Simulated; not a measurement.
Chalcopyrite CuGaS2 was calculated with LDA (PAW).

Run with plane-wave cutoff 520 eV, 10×10×10 k mesh, Fermi–Dirac smearing 0.01 eV, no spin polarisation, scalar-relativistic PAW data made under PBE.

Response to compression and expansion (c/a stays at 1.988):

Shape and atoms are relaxed at each volume.

| V (Å³/atom) | P (GPa) | direct gap at Γ (eV) |
|---|---|---|
| 17.007 | 4.33 | 1.124 |
| 17.361 | 2.04 | 1.011 |
| 17.715 | 0.00 | 0.902 |
| 18.070 | -1.82 | 0.799 |
| 18.424 | -3.44 | 0.700 |

A straight line through the gaps at Γ against ln V gives a volume deformation potential dE_g(Γ)/d ln V of -5.3 eV: the gap at Γ widens under compression.

Measured, for comparison: band gap 2.5 eV (temperature not stated, not corrected to a static lattice, direct or pseudo-direct at Γ; as tabulated in Ghosh et al. (2024), arXiv:2401.16805).

Spin–orbit coupling is not included.

The program is a quantum-chemistry and plane-wave code.
